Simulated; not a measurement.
**Property card for CsPbI$_{3}$**

CsPbI₃:
```cif
data_CsI3Pb
_chemical_formula_sum 'Cs1 Pb1 I3'
_space_group_name_H-M_alt 'P 1'
_space_group_IT_number 1
_cell_length_a 6.33269
_cell_length_b 6.33269
_cell_length_c 6.33269
_cell_angle_alpha 90.000
_cell_angle_beta 90.000
_cell_angle_gamma 90.000
loop_
_space_group_symop_operation_xyz
  'x, y, z'
loop_
_atom_site_label
_atom_site_type_symbol
_atom_site_fract_x
_atom_site_fract_y
_atom_site_fract_z
_atom_site_occupancy
Cs1 Cs 0.50000 0.50000 0.50000 1
Pb1 Pb 0.00000 0.00000 0.00000 1
I1 I 0.00000 0.00000 0.50000 1
I2 I 0.50000 0.00000 0.00000 1
I3 I 0.00000 0.50000 0.00000 1
```

Space group Pm-3m (No. 221), cubic perovskite; conventional cell a = 6.333 Å, b = 6.333 Å, c = 6.333 Å, α = 90.00°, β = 90.00°, γ = 90.00°.

Method: plane-wave PAW r²SCAN. The cell and atoms are relaxed at this level. Other levels are named where they apply.

### Cell and energy

| Property | Result |
|---|---|
| Volume per atom | 50.79 Å³ |
| Density | 4.71 g/cm³ |
| Formation energy from the elements (no fitted shifts) | -1.17 eV/atom |

### Electronic structure

| Quantity | Result |
|---|---|
| Band gap | 1.70 eV (direct) |
| Valence-band maximum | at R |
| Conduction-band minimum | at R |
| Electron effective mass with spin–orbit coupling | 0.068 mₑ (isotropic) |
| Hole effective mass | 0.15 mₑ (isotropic) |
| Hole effective mass with spin–orbit coupling | 0.075 mₑ (isotropic) |
| HSE06 gap on the r²SCAN cell | 1.85 eV |
| Gap with spin–orbit coupling | 0.39 eV |

### Mechanics

| Property | Result |
|---|---|
| Bulk modulus (Birch–Murnaghan fit) | 16.6 GPa |
| Pressure derivative B′ | 4.7 |
| Elastic constants (relaxed ions, GPa) | C11 = 39.7, C12 = 5.1, C44 = 4.3 |
| Mechanical stability | stable (all eigenvalues of C positive) |
| Hill bulk and shear moduli | 16.6 and 7.9 GPa |
| Young's modulus | 20.4 GPa |
| Poisson's ratio | 0.30 |
| Debye temperature from the elastic constants | 116 K |

### Phonons

| Quantity | Value |
|---|---|
| Highest zone-centre frequency (without LO–TO term) | 74 cm⁻¹ |
| Zone-centre stability | no imaginary mode at Γ |

### Charges

| Quantity | Result |
|---|---|
| Bader charges | Cs +0.89, Pb +1.00, I -0.63 e |

Measured values beside these (the calculation is for a static lattice, so differences also hold thermal and zero-point effects unless the basis says static lattice):

| quantity | measured | r²SCAN | basis and source |
|---|---|---|---|
| a (Å) | 6.289 | 6.333 | high temperature; as given in Mikhail O. Nestoklon, Erik Kirstein, Dmitri R. Yakovlev et al., Nano Letters (2023), arXiv:2305.10586 |

This is a known high-temperature phase of the composition, computed here at zero pressure and temperature. The r²SCAN relaxation kept the symmetry of its start. The references are the lowest solids computed at this level, not always the standard phases. Spin–orbit coupling is left out wherever it is not named.

Potentials: the later of the program's two PAW sets.
